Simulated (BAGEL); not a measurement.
**B3LYP/6-311+G(d,p) (density fitting with qzvpp-jkfit) run of SF4 (SMILES FS(F)(F)F)**

Aim: the energy change on altering one bond length of SF4 at B3LYP/6-311+G** (density fitting with qzvpp-jkfit), from 2 runs. 

The results are computed with BAGEL 1.2.2.

8 further runs of the same task are left out: 8 set aside as unsound or not needed.

**What was measured.**

From NIST CCCBDB, for the gas: dipole moment 0.63 D.

The results are compared with them further down.

## 1. The molecule

SF4 has 5 atoms, charge 0, and is taken as a singlet. SMILES: `FS(F)(F)F`. The shape is that of a PBE0-D4/def2-TZVP optimisation.

Bond lengths: F1–S2 1.553 Å, S2–F3 1.649 Å, S2–F4 1.649 Å, S2–F5 1.553 Å. Angles: F1–S2–F3 87.6°, F1–S2–F4 87.6°, F1–S2–F5 101.3°, F3–S2–F4 172.5°, F3–S2–F5 87.6°, F4–S2–F5 87.6°.

## 2. A single-point energy at B3LYP/6-311+G(d,p) (density fitting with qzvpp-jkfit)

dft.json reads:

```json
{ "bagel" : [

{
  "title" : "molecule",
  "basis" : "6-311+gss.json",
  "df_basis" : "qzvpp-jkfit",
  "angstrom" : true,
  "geometry" : [
    { "atom" : "F", "xyz" : [      -0.561200,      -0.228000,       1.172800 ] },
    { "atom" : "S", "xyz" : [       0.064000,      -0.357400,      -0.243000 ] },
    { "atom" : "F", "xyz" : [       1.536700,      -0.462000,       0.491400 ] },
    { "atom" : "F", "xyz" : [      -1.440100,      -0.077300,      -0.858200 ] },
    { "atom" : "F", "xyz" : [       0.400600,       1.124600,      -0.563100 ] }
  ]
},

{ "title" : "ks", "xc_func" : "b3lyp" },

{ "title" : "print", "file" : "orbitals.molden", "orbitals" : true }

]}
```

The basis set 6-311+G** is read from a file made from the Basis Set Exchange's data (not shown).

Command:

```
BAGEL_NUM_THREADS=1 BAGEL dft.json > dft.out
```

Standard output:

```text
* using 1 threads per process

  ===============================================================
  ===============================================================

  *** Geometry ***

  { "atom" : "F", "xyz" : [     -1.060514,     -0.430858,      2.216271 ] },
  { "atom" : "S", "xyz" : [      0.120942,     -0.675388,     -0.459203 ] },
  { "atom" : "F", "xyz" : [      2.903942,     -0.873053,      0.928611 ] },
  { "atom" : "F", "xyz" : [     -2.721395,     -0.146076,     -1.621763 ] },
  { "atom" : "F", "xyz" : [      0.757024,      2.125186,     -1.064105 ] },

  Number of auxiliary basis functions:      436

  Since a DF basis is specified, we compute 2- and 3-index integrals:
    o Being stored without compression. Storage requirement is 0.049 GB

  Number of basis functions:      118
  Number of electrons      :       52

    * METHOD: MOLECULE                             0.23

  *** Kohn-Sham DFT ***

    * Removing 8852 points whose weight is below 1.00e-10
    * Grid points: 65678

  === Nuclear Repulsion ===
   298.7190389404

       - DIIS with orbital gradients will be used.

  === KS iteration (b3lyp / 6-311+gss.json) ===
      0       -693.80193047          0.36644427           0.56
      1       -628.00949720          0.45600792           0.50
      2       -710.90418949          0.24565927           0.44
      3       -773.90155390          0.19039664           0.42
      4       -795.29196266          0.05971080           0.42
      5       -794.04602050          0.08923249           0.39
      6       -797.54837672          0.01291310           0.40
      7       -797.58701139          0.00863772           0.41
      8       -797.61451737          0.00144593           0.38
      9       -797.61538786          0.00046175           0.40
     10       -797.61543293          0.00032177           0.43
     11       -797.61548035          0.00001780           0.44
     12       -797.61548053          0.00000609           0.43
     13       -797.61548054          0.00000168           0.49
     14       -797.61548054          0.00000051           0.45
     15       -797.61548054          0.00000029           0.46
     16       -797.61548054          0.00000013           0.48
     17       -797.61548054          0.00000008           0.44
     18       -797.61548054          0.00000001           0.45
    * SCF iteration converged.

    * Permanent dipole moment:
           (   -0.054463,     0.303538,     0.206276) a.u.

    * METHOD: KS                                   8.87

    * METHOD: PRINT                                0.04

  ===============================================================
```

Wall time 9.6 s (1 thread of Intel Xeon Platinum 8488C (Sapphire Rapids), shared host); peak memory 0.38 GiB.

## 3. The distorted shape at the same level

input.json reads:

```json
{ "bagel" : [

{
  "title" : "molecule",
  "basis" : "6-311+gss.json",
  "df_basis" : "qzvpp-jkfit",
  "angstrom" : true,
  "geometry" : [
    { "atom" : "F", "xyz" : [   -0.611700,   -0.450345,    1.220825 ] },
    { "atom" : "S", "xyz" : [    0.013500,   -0.579745,   -0.194975 ] },
    { "atom" : "F", "xyz" : [    1.486200,   -0.684345,    0.539425 ] },
    { "atom" : "F", "xyz" : [   -1.490600,   -0.299645,   -0.810175 ] },
    { "atom" : "F", "xyz" : [    0.400600,    1.124600,   -0.563100 ] }
  ]
},
{
  "title" : "ks",
  "xc_func" : "b3lyp"
},
{
  "title" : "print",
  "file" : "orbitals.molden",
  "orbitals" : true
}

]}
```

The basis set 6-311+G** is read from a file made from the Basis Set Exchange's data (not shown).

Command:

```
BAGEL_NUM_THREADS=1 BAGEL input.json > input.out
```

Standard output:

```text
* using 1 threads per process

  ===============================================================
  ===============================================================

  *** Geometry ***

  { "atom" : "F", "xyz" : [     -1.155945,     -0.851029,      2.307025 ] },
  { "atom" : "S", "xyz" : [      0.025511,     -1.095559,     -0.368449 ] },
  { "atom" : "F", "xyz" : [      2.808511,     -1.293225,      1.019366 ] },
  { "atom" : "F", "xyz" : [     -2.816826,     -0.566247,     -1.531009 ] },
  { "atom" : "F", "xyz" : [      0.757024,      2.125186,     -1.064105 ] },

  Number of auxiliary basis functions:      436

  Since a DF basis is specified, we compute 2- and 3-index integrals:
    o Being stored without compression. Storage requirement is 0.049 GB

  Number of basis functions:      118
  Number of electrons      :       52

    * METHOD: MOLECULE                             0.22

  *** Kohn-Sham DFT ***

    * Removing 8533 points whose weight is below 1.00e-10
    * Grid points: 65997

  === Nuclear Repulsion ===
   288.4104272327

       - DIIS with orbital gradients will be used.

  === KS iteration (b3lyp / 6-311+gss.json) ===
      0       -695.72163511          0.36904473           0.43
      1       -636.04650053          0.34176119           0.43
      2       -693.22433552          0.24796909           0.42
      3       -760.98918021          0.20549341           0.44
      4       -788.67694037          0.10829371           0.42
      5       -786.34158488          0.12078142           0.45
      6       -796.77246399          0.03902537           0.46
      7       -795.88566355          0.06392394           0.52
      8       -797.58722481          0.00697226           0.57
      9       -797.59644836          0.00470532           0.44
     10       -797.60538278          0.00162122           0.42
     11       -797.60651105          0.00043108           0.44
     12       -797.60657555          0.00017202           0.42
     13       -797.60658880          0.00004186           0.41
     14       -797.60658967          0.00000457           0.42
     15       -797.60658968          0.00000101           0.44
     16       -797.60658968          0.00000045           0.43
     17       -797.60658968          0.00000025           0.42
     18       -797.60658968          0.00000006           0.42
     19       -797.60658968          0.00000003           0.50
     20       -797.60658968          0.00000002           0.42
     21       -797.60658968          0.00000000           0.41
    * SCF iteration converged.

    * Permanent dipole moment:
           (    0.054746,     0.703336,     0.079363) a.u.

    * METHOD: KS                                  10.16

    * METHOD: PRINT                                0.03

  ===============================================================
```

Run time: 11 s. Hardware: 1 thread of Intel Xeon Platinum 8488C (Sapphire Rapids), shared host; peak memory 0.39 GiB.

## 4. Outcome

At B3LYP/6-311+G** (density fitting with qzvpp-jkfit):

```
                                                         quantity          value
                                        first shape: total energy  -797.61548 Eh
                                       first shape: dipole moment         0.94 D
                                         first shape: HOMO energy      -10.02 eV
                                         first shape: LUMO energy       -2.72 eV
                                       first shape: HOMO–LUMO gap        7.30 eV
                                    distorted shape: total energy  -797.60659 Eh
                                   distorted shape: dipole moment         1.80 D
                                     distorted shape: HOMO energy      -10.39 eV
                                     distorted shape: LUMO energy       -4.14 eV
                                   distorted shape: HOMO–LUMO gap        6.26 eV
energy change with the S2–F5 bond stretched from 1.553 to 1.786 Å       0.242 eV
```

In words: With the S2–F5 bond stretched from 1.553 to 1.786 Å the energy rises by 0.24 eV (5.6 kcal/mol). The first shape isn't relaxed at this level, so the change isn't measured from a minimum. The measured dipole moment is 0.63 D (NIST CCCBDB); the computed value is 0.31 D (50 %) too high.
